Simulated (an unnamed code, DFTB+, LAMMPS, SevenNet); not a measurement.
# hcp Zr, elastic constant C44

Reference value: 36.3 GPa (measured, 4 K, no zero-point or thermal correction; as tabulated in Clouet (2012), arXiv:1210.1082).

What do Lennard-Jones jacobson2022, GFN1-xTB, SevenNet-l3i5, LDA, PBE, PBEsol, r²SCAN, HSE06 give, and how far is each from the reference?


```tsv
level (code)	value (GPa)	cell (Å³/atom)	difference (%)
Lennard-Jones jacobson2022 (LAMMPS)	162	23.19	+346
GFN1-xTB (DFTB+)	19.0	41.08	-48
SevenNet-l3i5 (SevenNet)	25.5	23.48	-30
LDA (unnamed code)	17.0	21.78	-53
PBE (unnamed code)	26.6	23.39	-27
PBEsol (unnamed code)	22.2	22.46	-39
r²SCAN (unnamed code)	34.4	23.50	-5.2
HSE06 (unnamed code)	44.7	23.49	+23
```

Leaving aside Lennard-Jones jacobson2022, a pair potential fitted only to the lattice constant and cohesive energy: The best agreement in this table is that of r²SCAN (-5.2 %). LDA (-53 %) misses by most. Of these only r²SCAN lands within 10 %.

The reference has no zero-point or thermal correction, while the calculations are for a static lattice, so the differences are not the levels' errors alone.  GFN1-xTB: the relaxed volume lies over a fifth from the starting cell. GFN1-xTB: the method was fitted mainly to molecules. HSE06: hybrids on metals are sensitive to the k mesh. Each level is taken at its own relaxed cell. Cutoffs and k meshes differ between the levels. The unnamed code's density-functional and Hartree–Fock values are scalar-relativistic unless marked +SOC, with PAW data made under PBE.

Empirical potentials (Lennard-Jones jacobson2022) are fitted to chosen data, which need not cover the solid at hand: agreement can be built in, and what lay outside the fit can be far off. Machine-learned potentials (SevenNet-l3i5) are trained on DFT data, which may include these solids.

Differences are worked out from the printed values.

The unnamed code is a first-principles code.
